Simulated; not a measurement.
Rock-salt RbBr, relaxed (plane waves) with several semilocal functionals. Each gives its own volume and its own bulk modulus:

```tsv
level	V0 (Å³/atom)	bulk modulus B0 (GPa)	ln V0	ln B0
LDA	37.053	18.41	3.6123	2.9129
PBEsol	40.077	13.89	3.6908	2.6312
PBE	43.202	11.85	3.7659	2.4723
```

**Question.** Fit a straight line to ln B0 against ln V0. What does it predict for r²SCAN, whose volume is 41.522 Å³/atom?

**Answer.** With x = ln V0 and y = ln B0: means 3.68967 and 2.67213; Σ(Δx Δy) = -0.03391, Σ(Δx²) = 0.01180, so the slope is -2.87. At x = 3.7262 the line gives y = 2.67213 + (-2.87) × (3.7262 − 3.68967) = 2.5673, or 13.03 GPa. The run with r²SCAN gives 14.03 GPa, +7.7 % from the line. The rows used scatter about it by up to 3.7 %, while the largest value lies 55 % above the smallest. For comparison, PBE's own equation of state has B′ = 4.9, the slope −d ln B/d ln V at a fixed functional; the two needn't agree, since functionals also differ at one volume.

Measured: 16 GPa (measured, 4 K, zero-point motion not removed; as tabulated in Doll and Stoll (1998), arXiv:cond-mat/9801031).

The program's density-functional and Hartree–Fock values are scalar-relativistic unless marked +SOC, with PAW data made under PBE.

The program is a quantum-chemistry and plane-wave code.
